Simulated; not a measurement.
# MgH2 (triplet): from Hartree-Fock to the top rungs at angle H2–Mg1–H3 = 180.0°, aug-cc-pVTZ

Aim: climb from Hartree-Fock through coupled cluster and multireference methods for MgH2 (triplet) at one geometry and basis, and see what each rung misses.

Computed with an electronic-structure code, Gaussian basis. Level: aug-cc-pVTZ, core rule «outside noble gas», up to 5 orbitals frozen.

Plan: UHF; CCSD(T) on ROHF; CCSD(T) on UHF; BCCD(T) on ROHF; CCSDT(Q) on ROHF; CCSDT(Q) on UHF; CASSCF and NEVPT2, 4 electrons in 6 orbitals; Full CI.

12 further runs of the same task are left out: 1 for a known fault of the program, 9 that didn't finish, 2 set aside as unsound or not needed. Runs told in other sessions of the task aren't counted.

**1. The system**

The geometry derives from a PBE0/def2-TZVP stationary point (not a proven minimum). One angle is set to the value named; bond lengths are kept.

3 atoms, charge 0, spin multiplicity 3.

Atoms are counted from 1 here; the program's logs count them from 0.

Bond lengths: Mg1–H2 1.997 Å, Mg1–H3 1.997 Å. Angles: H2–Mg1–H3 180.0°.

In the tables R marks a restricted open-shell determinant and U an unrestricted one; 'valence' is the active space of 4 electrons in 6 orbitals; energies count from the table's Hartree-Fock row.

**2. UHF**

in.yaml

```yaml
crystal:
  periodic: [false, false, false]
  atoms:
    - {symbol: Mg, position_ang: [0.000000, 0.000000, 0.000000]}
    - {symbol: H, position_ang: [0.000000, 0.000000, -1.997044]}
    - {symbol: H, position_ang: [0.000000, 0.000000, 1.997044]}
basis:
  gaussian: {orbitals: aug-cc-pVTZ}
magnetization: {spin_polarized: true, initial_magnetization: 2}
hamiltonian: {xc: hf}
output: {orbitals: {seedname: orbitals}}
```

The run is started by

```bash
$ dft run in.yaml --threads 1 --pin off --events-out ev --progress --plain --max-ram 2393MiB
```

Log:

```text
Functional definition: HF
  name "HF"
  cite "Fock, Z. Phys. 61, 126 (1930) doi:10.1007/BF01340294"
  parent pbe
  exchange = exact_x
  correlation = 0
571 factors; their error is unknown
mean field evaluation 1: about -5457.6075 eV, gradient 4.2e0 eV
mean field evaluation 2: about -5457.8891 eV, gradient 1.9e0 eV
mean field evaluation 4: about -5458.0016 eV, gradient 2.4e-1 eV
mean field evaluation 8: about -5458.2940 eV, gradient 3.2e-2 eV
mean field evaluation 16: about -5458.2981 eV, gradient 4.3e-1 eV
mean field evaluation 32: about -5458.3033 eV, gradient 2.2e-5 eV
mean field evaluation 64: about -5457.6075 eV, gradient 4.2e0 eV
mean field evaluation 96: about -5455.4287 eV, gradient 5.8e0 eV
mean field evaluation 128: about -5455.3517 eV, gradient 1.1e1 eV
mean field -5458.30333468 eV, -200.5889477786 hartree, gradient 6.3e-6 eV, S^2 2.029332; 7 other end points of the search recorded, 0 dependent functions left out
reference -5458.30333468 eV, -200.5889477786 hartree; 8, 6 occupied and 88, 90 virtual orbitals, 571 factors
Total energy: -5458.30333468 eV, -200.5889477786 hartree
```

Wall time 2.3 s (1 thread of INTEL XEON PLATINUM 8581C at 2.10GHz, shared host).

From the report: ⟨S²⟩ of the determinant 2.029 (pure triplet: 2.00).

**3. CCSD(T) on ROHF**

Changes to in.yaml since step 2:

```diff
@@ -8,4 +8,4 @@
   gaussian: {orbitals: aug-cc-pVTZ}
-magnetization: {spin_polarized: true, initial_magnetization: 2}
-hamiltonian: {xc: hf}
-output: {orbitals: {seedname: orbitals}}
+magnetization: {spin_polarized: false, initial_magnetization: 2}
+correlation: {method: ccsd_t, electrons: outside_noble_gas}
+output: {forces: true}
```

The command is unchanged.

Log:

```text
Functional definition: HF
  name "HF"
  cite "Fock, Z. Phys. 61, 126 (1930) doi:10.1007/BF01340294"
  parent pbe
  exchange = exact_x
  correlation = 0
529 factors; integrals over basis functions are off by at most 1.3e-3 eV
mean field evaluation 1: about -5457.6224 eV, gradient 4.7e0 eV
mean field evaluation 2: about -5457.6277 eV, gradient 4.7e0 eV
mean field evaluation 4: about -5458.0792 eV, gradient 1.3e0 eV
mean field evaluation 8: about -5458.1416 eV, gradient 1.5e-1 eV
mean field evaluation 16: about -5458.0117 eV, gradient 1.8e0 eV
mean field evaluation 32: about -5452.2533 eV, gradient 6.6e-7 eV
mean field evaluation 64: about -5458.1224 eV, gradient 5.9e-1 eV
mean field evaluation 96: about -5458.1408 eV, gradient 3.7e-1 eV
mean field evaluation 128: about -5457.3596 eV, gradient 4.1e0 eV
mean field evaluation 160: about -5454.4833 eV, gradient 2.4e0 eV
mean field evaluation 192: about -5455.7372 eV, gradient 1.1e-2 eV
mean field evaluation 224: about -5452.8567 eV, gradient 1.0e1 eV
mean field evaluation 256: about -5456.6749 eV, gradient 2.9e-1 eV
mean field evaluation 288: about -5452.7739 eV, gradient 2.2e0 eV
mean field evaluation 320: about -5452.8509 eV, gradient 1.3e-1 eV
mean field evaluation 352: about -5454.8701 eV, gradient 3.5e-2 eV
mean field evaluation 384: about -5456.9829 eV, gradient 4.3e0 eV
mean field evaluation 416: about -5457.2915 eV, gradient 3.3e0 eV
mean field evaluation 448: about -5454.8714 eV, gradient 5.6e0 eV
mean field evaluation 480: about -5455.1914 eV, gradient 2.0e0 eV
mean field evaluation 512: about -5452.7875 eV, gradient 4.1e-1 eV
mean field evaluation 544: about -5454.8629 eV, gradient 8.4e-2 eV
mean field -5458.14365867 eV, -200.5830797934 hartree, gradient 5.2e-6 eV, S^2 2.000000; 21 other end points of the search recorded, 0 dependent functions left out
mean field evaluation 576: about -5458.3036 eV, gradient 1.4e-2 eV
mean field evaluation 608: about -5458.2975 eV, gradient 2.7e-3 eV
mean field evaluation 640: about -5458.3037 eV, gradient 1.9e-2 eV
determinant -5458.14365867 eV, -200.5830797934 hartree, with singles and doubles -5459.84060669 eV, -200.6454414829 hartree
determinant -5458.14198492 eV, -200.5830182844 hartree, with singles and doubles -5459.95113514 eV, -200.6495033287 hartree
determinant -5458.13123693 eV, -200.5826233030 hartree, with singles and doubles -5459.86318831 eV, -200.6462713422 hartree
determinant -5457.42137193 eV, -200.5565362452 hartree, with singles and doubles -5458.94582990 eV, -200.6125590425 hartree
determinant -5456.67762903 eV, -200.5292041978 hartree, with singles and doubles -5459.07899886 eV, -200.6174529114 hartree
determinant -5456.35419694 eV, -200.5173182877 hartree, with singles and doubles -5458.59573929 eV, -200.5996934498 hartree
determinant -5455.73721849 eV, -200.4946447479 hartree, with singles and doubles -5457.02237524 eV, -200.5418733874 hartree
determinant -5455.64626444 eV, -200.4913022482 hartree, with singles and doubles -5458.30714659 eV, -200.5890878636 hartree
determinant -5454.87009704 eV, -200.4627786227 hartree, with singles and doubles -5456.98522514 eV, -200.5405081465 hartree
determinant -5454.79173029 eV, -200.4598986974 hartree, with no singles and doubles
determinant -5452.25331926 eV, -200.3666138128 hartree, with singles and doubles -5453.66111678 eV, -200.4183494176 hartree
determinant -5458.14365867 eV, -200.5830797934 hartree, with singles and doubles -5459.82029554 eV, -200.6446950620 hartree
determinant -5458.14198492 eV, -200.5830182844 hartree, with singles and doubles -5459.88168897 eV, -200.6469512288 hartree
determinant -5458.14365867 eV, -200.5830797934 hartree, with singles and doubles -5459.83744165 eV, -200.6453251698 hartree
determinant -5458.14198492 eV, -200.5830182844 hartree, with singles and doubles -5459.88180118 eV, -200.6469553526 hartree
determinant -5458.13123693 eV, -200.5826233030 hartree, with singles and doubles -5459.86784700 eV, -200.6464425459 hartree
mean field evaluation 672: about -5458.1420 eV, gradient 5.5e-7 eV
5 core orbitals not correlated: weight in the atoms' cores, before any rotation towards them, 1.000 or more for the frozen orbitals, at most 0.000 for the correlated occupied ones
reference -5458.14198492 eV, -200.5830182844 hartree; 3, 1 occupied and 88, 90 virtual orbitals, 529 factors
second order -1.16593451 eV of doubles, -0.10737678 eV of singles
cycle   1  -1.46824944 eV  change   -2.6e-1 eV  update   7.3e-2
cycle   2  -1.69024390 eV  change   -2.2e-1 eV  update   4.1e-2
cycle   3  -1.71997076 eV  change   -3.0e-2 eV  update   1.6e-2
cycle   4  -1.73609340 eV  change   -1.6e-2 eV  update   6.8e-3
cycle   5  -1.73970390 eV  change   -3.6e-3 eV  update   3.1e-3
cycle   6  -1.73947409 eV  change    2.3e-4 eV  update   9.4e-4
cycle   7  -1.73993738 eV  change   -4.6e-4 eV  update   2.6e-4
cycle   8  -1.73985512 eV  change    8.2e-5 eV  update   1.1e-4
cycle   9  -1.73980908 eV  change    4.6e-5 eV  update   5.4e-5
cycle  10  -1.73981967 eV  change   -1.1e-5 eV  update   2.6e-5
cycle  11  -1.73981940 eV  change    2.7e-7 eV  update   1.0e-5
cycle  12  -1.73981625 eV  change    3.2e-6 eV  update   4.3e-6
cycle  13  -1.73981531 eV  change    9.4e-7 eV  update   1.3e-6
cycle  14  -1.73981604 eV  change   -7.3e-7 eV  update   5.0e-7
cycle  15  -1.73981607 eV  change   -3.0e-8 eV  update   1.3e-7
perturbative correction -0.04988208 eV, -0.0018331326 hartree
WARN: these amplitudes may be one of several solutions (largest doubles amplitude 0.11, level shift 0.87 eV)
the calculation of the forces begins
Total energy: -5459.93168307 eV, -200.6487884782 hartree
Atom 0 at     0.000000     0.000000     0.000000 Å, force    -0.000000     0.000000    -0.000000 eV/Å
Atom 1 at     0.000000     0.000000    -1.997044 Å, force     0.000000     0.000000    -0.714151 eV/Å
Atom 2 at     0.000000     0.000000     1.997044 Å, force     0.000000    -0.000000     0.714151 eV/Å
Dipole moment:    -0.000000     0.000000     0.000000 e Å
```

Run time: 39 s. Hardware: 1 thread of INTEL XEON PLATINUM 8581C at 2.10GHz, shared host; peak memory 0.79 GiB.

From the report: correlation -1.7897 eV; T1 0.054; largest double amplitude 0.11. The report flags that the cluster equations may have other roots.

**4. CCSD(T) on UHF**

Changes to in.yaml since step 3:

```diff
@@ -8,3 +8,3 @@
   gaussian: {orbitals: aug-cc-pVTZ}
-magnetization: {spin_polarized: false, initial_magnetization: 2}
+magnetization: {spin_polarized: true, initial_magnetization: 2}
 correlation: {method: ccsd_t, electrons: outside_noble_gas}
```

The command is unchanged.

Log:

```text
Functional definition: HF
  name "HF"
  cite "Fock, Z. Phys. 61, 126 (1930) doi:10.1007/BF01340294"
  parent pbe
  exchange = exact_x
  correlation = 0
529 factors; integrals over basis functions are off by at most 1.3e-3 eV
mean field evaluation 1: about -5457.8923 eV, gradient 4.2e0 eV
mean field evaluation 2: about -5457.8974 eV, gradient 4.2e0 eV
mean field evaluation 4: about -5458.2719 eV, gradient 7.5e-1 eV
mean field evaluation 8: about -5458.2943 eV, gradient 5.2e-3 eV
mean field evaluation 16: about -5458.2984 eV, gradient 4.3e-1 eV
mean field evaluation 32: about -5458.3036 eV, gradient 8.7e-7 eV
mean field evaluation 64: about -5458.2856 eV, gradient 3.3e-1 eV
mean field evaluation 96: about -5458.1739 eV, gradient 1.9e0 eV
mean field evaluation 128: about -5458.3034 eV, gradient 1.8e-2 eV
mean field evaluation 160: about -5458.3002 eV, gradient 1.5e-1 eV
mean field evaluation 192: about -5457.2430 eV, gradient 1.2e-2 eV
mean field evaluation 224: about -5457.4554 eV, gradient 3.4e-1 eV
mean field evaluation 256: about -5455.8121 eV, gradient 7.7e-3 eV
mean field evaluation 288: about -5457.2424 eV, gradient 8.3e-2 eV
mean field evaluation 320: about -5455.7840 eV, gradient 1.2e-1 eV
mean field evaluation 352: about -5455.7344 eV, gradient 1.3e-2 eV
mean field evaluation 384: about -5454.9562 eV, gradient 1.2e-1 eV
mean field evaluation 416: about -5457.2300 eV, gradient 4.3e-1 eV
mean field evaluation 448: about -5452.8459 eV, gradient 2.6e0 eV
mean field evaluation 480: about -5455.7344 eV, gradient 2.6e-4 eV
mean field evaluation 512: about -5452.8855 eV, gradient 9.1e-1 eV
mean field -5458.30359186 eV, -200.5889572299 hartree, gradient 4.5e-9 eV, S^2 2.029332; 19 other end points of the search recorded, 0 dependent functions left out
determinant -5458.30359186 eV, -200.5889572299 hartree, with singles and doubles -5459.90317024 eV, -200.6477406511 hartree
determinant -5458.29428875 eV, -200.5886153467 hartree, with singles and doubles -5459.94485748 eV, -200.6492726287 hartree
determinant -5457.51519850 eV, -200.5599843081 hartree, with singles and doubles -5458.89447779 eV, -200.6106718871 hartree
determinant -5457.24295599 eV, -200.5499795807 hartree, with singles and doubles -5459.08770814 eV, -200.6177729715 hartree
determinant -5456.69835512 eV, -200.5299658677 hartree, with singles and doubles -5458.61178918 eV, -200.6002832723 hartree
determinant -5455.81209912 eV, -200.4973965605 hartree, with singles and doubles -5457.07001191 eV, -200.5436240026 hartree
determinant -5455.78056490 eV, -200.4962376993 hartree, with singles and doubles -5458.30332584 eV, -200.5889474536 hartree
determinant -5455.73438714 eV, -200.4945406978 hartree, with singles and doubles -5457.05200675 eV, -200.5429623254 hartree
determinant -5455.34645473 eV, -200.4802844445 hartree, with singles and doubles -5456.44913317 eV, -200.5208071299 hartree
determinant -5454.95518764 eV, -200.4659056445 hartree, with no singles and doubles
determinant -5458.30359186 eV, -200.5889572299 hartree, with singles and doubles -5459.86647540 eV, -200.6463921407 hartree
determinant -5458.29428875 eV, -200.5886153467 hartree, with singles and doubles -5459.88287677 eV, -200.6469948798 hartree
determinant -5458.30359186 eV, -200.5889572299 hartree, with singles and doubles -5459.87091515 eV, -200.6465552982 hartree
determinant -5458.29428875 eV, -200.5886153467 hartree, with singles and doubles -5459.88323581 eV, -200.6470080741 hartree
5 core orbitals not correlated: weight in the atoms' cores, before any rotation towards them, 1.000 or more for the frozen orbitals, at most 0.000 for the correlated occupied ones
reference -5458.29428875 eV, -200.5886153467 hartree; 3, 1 occupied and 88, 90 virtual orbitals, 529 factors
second order -1.10898763 eV of doubles, -0.00000000 eV of singles
cycle   1  -1.30637205 eV  change   -2.6e-1 eV  update   7.0e-2
cycle   2  -1.53580486 eV  change   -2.3e-1 eV  update   4.1e-2
cycle   3  -1.56939588 eV  change   -3.4e-2 eV  update   1.6e-2
cycle   4  -1.58563262 eV  change   -1.6e-2 eV  update   6.3e-3
cycle   5  -1.58858819 eV  change   -3.0e-3 eV  update   2.9e-3
cycle   6  -1.58849005 eV  change    9.8e-5 eV  update   9.0e-4
cycle   7  -1.58908467 eV  change   -5.9e-4 eV  update   2.6e-4
cycle   8  -1.58897580 eV  change    1.1e-4 eV  update   1.0e-4
cycle   9  -1.58893881 eV  change    3.7e-5 eV  update   5.1e-5
cycle  10  -1.58895128 eV  change   -1.2e-5 eV  update   2.4e-5
cycle  11  -1.58895067 eV  change    6.2e-7 eV  update   9.8e-6
cycle  12  -1.58894687 eV  change    3.8e-6 eV  update   4.4e-6
cycle  13  -1.58894652 eV  change    3.4e-7 eV  update   1.3e-6
cycle  14  -1.58894738 eV  change   -8.5e-7 eV  update   4.9e-7
cycle  15  -1.58894724 eV  change    1.4e-7 eV  update   1.5e-7
perturbative correction -0.04823205 eV, -0.0017724951 hartree
WARN: these amplitudes may be one of several solutions (largest doubles amplitude 0.11, level shift 0.93 eV)
the calculation of the forces begins
Total energy: -5459.93146804 eV, -200.6487805758 hartree
Atom 0 at     0.000000     0.000000     0.000000 Å, force    -0.000000     0.000000     0.000000 eV/Å
Atom 1 at     0.000000     0.000000    -1.997044 Å, force    -0.000000    -0.000000    -0.713241 eV/Å
Atom 2 at     0.000000     0.000000     1.997044 Å, force     0.000000    -0.000000     0.713241 eV/Å
Dipole moment:    -0.000000    -0.000000     0.000000 e Å
```

It took 36 s on 1 thread of INTEL XEON PLATINUM 8581C at 2.10GHz, shared host; peak memory 0.79 GiB.

From the report: ⟨S²⟩ of the determinant 2.020 (pure triplet: 2.00); correlation -1.6372 eV; T1 0.039; largest double amplitude 0.11. The report flags that the cluster equations may have other roots.

**5. BCCD(T) on ROHF**

Changes to in.yaml since step 4:

```diff
@@ -8,4 +8,3 @@
   gaussian: {orbitals: aug-cc-pVTZ}
-magnetization: {spin_polarized: true, initial_magnetization: 2}
-correlation: {method: ccsd_t, electrons: outside_noble_gas}
-output: {forces: true}
+magnetization: {spin_polarized: false, initial_magnetization: 2}
+correlation: {method: bccd_t, electrons: outside_noble_gas}
```

Same command.

Log:

```text
Functional definition: HF
  name "HF"
  cite "Fock, Z. Phys. 61, 126 (1930) doi:10.1007/BF01340294"
  parent pbe
  exchange = exact_x
  correlation = 0
529 factors; integrals over basis functions are off by at most 1.3e-3 eV
mean field evaluation 1: about -5457.6224 eV, gradient 4.7e0 eV
mean field evaluation 2: about -5457.6277 eV, gradient 4.7e0 eV
mean field evaluation 4: about -5458.0792 eV, gradient 1.3e0 eV
mean field evaluation 8: about -5458.1416 eV, gradient 1.5e-1 eV
mean field evaluation 16: about -5458.0117 eV, gradient 1.8e0 eV
mean field evaluation 32: about -5452.2533 eV, gradient 6.6e-7 eV
mean field evaluation 64: about -5458.1224 eV, gradient 5.9e-1 eV
mean field evaluation 96: about -5458.1408 eV, gradient 3.7e-1 eV
mean field evaluation 128: about -5457.3596 eV, gradient 4.1e0 eV
mean field evaluation 160: about -5454.4833 eV, gradient 2.4e0 eV
mean field evaluation 192: about -5455.7372 eV, gradient 1.1e-2 eV
mean field evaluation 224: about -5452.8567 eV, gradient 1.0e1 eV
mean field evaluation 256: about -5456.6749 eV, gradient 2.9e-1 eV
mean field evaluation 288: about -5452.7739 eV, gradient 2.2e0 eV
mean field evaluation 320: about -5452.8509 eV, gradient 1.3e-1 eV
mean field evaluation 352: about -5454.8701 eV, gradient 3.5e-2 eV
mean field evaluation 384: about -5456.9829 eV, gradient 4.3e0 eV
mean field evaluation 416: about -5457.2915 eV, gradient 3.3e0 eV
mean field evaluation 448: about -5454.8714 eV, gradient 5.6e0 eV
mean field evaluation 480: about -5455.1914 eV, gradient 2.0e0 eV
mean field evaluation 512: about -5452.7875 eV, gradient 4.1e-1 eV
mean field evaluation 544: about -5454.8629 eV, gradient 8.4e-2 eV
mean field -5458.14365867 eV, -200.5830797934 hartree, gradient 5.2e-6 eV, S^2 2.000000; 21 other end points of the search recorded, 0 dependent functions left out
mean field evaluation 576: about -5458.3036 eV, gradient 1.4e-2 eV
mean field evaluation 608: about -5458.2975 eV, gradient 2.7e-3 eV
mean field evaluation 640: about -5458.3037 eV, gradient 1.9e-2 eV
determinant -5458.14365867 eV, -200.5830797934 hartree, with singles and doubles -5459.84060669 eV, -200.6454414829 hartree
determinant -5458.14198492 eV, -200.5830182844 hartree, with singles and doubles -5459.95113514 eV, -200.6495033287 hartree
determinant -5458.13123693 eV, -200.5826233030 hartree, with singles and doubles -5459.86318831 eV, -200.6462713422 hartree
determinant -5457.42137193 eV, -200.5565362452 hartree, with singles and doubles -5458.94582990 eV, -200.6125590425 hartree
determinant -5456.67762903 eV, -200.5292041978 hartree, with singles and doubles -5459.07899886 eV, -200.6174529114 hartree
determinant -5456.35419694 eV, -200.5173182877 hartree, with singles and doubles -5458.59573929 eV, -200.5996934498 hartree
determinant -5455.73721849 eV, -200.4946447479 hartree, with singles and doubles -5457.02237524 eV, -200.5418733874 hartree
determinant -5455.64626444 eV, -200.4913022482 hartree, with singles and doubles -5458.30714659 eV, -200.5890878636 hartree
determinant -5454.87009704 eV, -200.4627786227 hartree, with singles and doubles -5456.98522514 eV, -200.5405081465 hartree
determinant -5454.79173029 eV, -200.4598986974 hartree, with no singles and doubles
determinant -5452.25331926 eV, -200.3666138128 hartree, with singles and doubles -5453.66111678 eV, -200.4183494176 hartree
determinant -5458.14365867 eV, -200.5830797934 hartree, with singles and doubles -5459.82029554 eV, -200.6446950620 hartree
determinant -5458.14198492 eV, -200.5830182844 hartree, with singles and doubles -5459.88168897 eV, -200.6469512288 hartree
determinant -5458.14365867 eV, -200.5830797934 hartree, with singles and doubles -5459.83744165 eV, -200.6453251698 hartree
determinant -5458.14198492 eV, -200.5830182844 hartree, with singles and doubles -5459.88180118 eV, -200.6469553526 hartree
determinant -5458.13123693 eV, -200.5826233030 hartree, with singles and doubles -5459.86784700 eV, -200.6464425459 hartree
mean field evaluation 672: about -5458.1420 eV, gradient 5.5e-7 eV
5 core orbitals not correlated: weight in the atoms' cores, before any rotation towards them, 1.000 or more for the frozen orbitals, at most 0.000 for the correlated occupied ones
reference -5458.14198492 eV, -200.5830182844 hartree; 3, 1 occupied and 88, 90 virtual orbitals, 529 factors
second order -1.16593451 eV of doubles, -0.10737678 eV of singles
cycle   1  -1.74538145 eV  change   -5.6e-3 eV  update   7.9e-3
cycle   2  -1.73784958 eV  change    7.5e-3 eV  update   2.5e-3
cycle   3  -1.73542792 eV  change    2.4e-3 eV  update   8.9e-4
cycle   4  -1.73517202 eV  change    2.6e-4 eV  update   3.8e-4
cycle   5  -1.73515769 eV  change    1.4e-5 eV  update   1.4e-4
cycle   6  -1.73519659 eV  change   -3.9e-5 eV  update   5.5e-5
cycle   7  -1.73523112 eV  change   -3.5e-5 eV  update   2.3e-5
cycle   8  -1.73524663 eV  change   -1.6e-5 eV  update   9.3e-6
cycle   9  -1.73525156 eV  change   -4.9e-6 eV  update   3.6e-6
cycle  10  -1.73525245 eV  change   -8.9e-7 eV  update   1.3e-6
perturbative correction -0.05335809 eV, -0.0019608738 hartree
WARN: these amplitudes may be one of several solutions (largest doubles amplitude 0.11, level shift 0.87 eV)
Total energy: -5459.93059547 eV, -200.6487485095 hartree
```

It took 32 s on 1 thread of INTEL XEON PLATINUM 8581C at 2.10GHz, shared host; peak memory 0.51 GiB.

From the report: correlation -1.7886 eV; largest double amplitude 0.11. The report flags that the cluster equations may have other roots.

[end of part 1 of 2]

Hardware used for the timed runs behind this: one thread of Intel Xeon Platinum 8581C. The machines were shared, and the program was a development build.
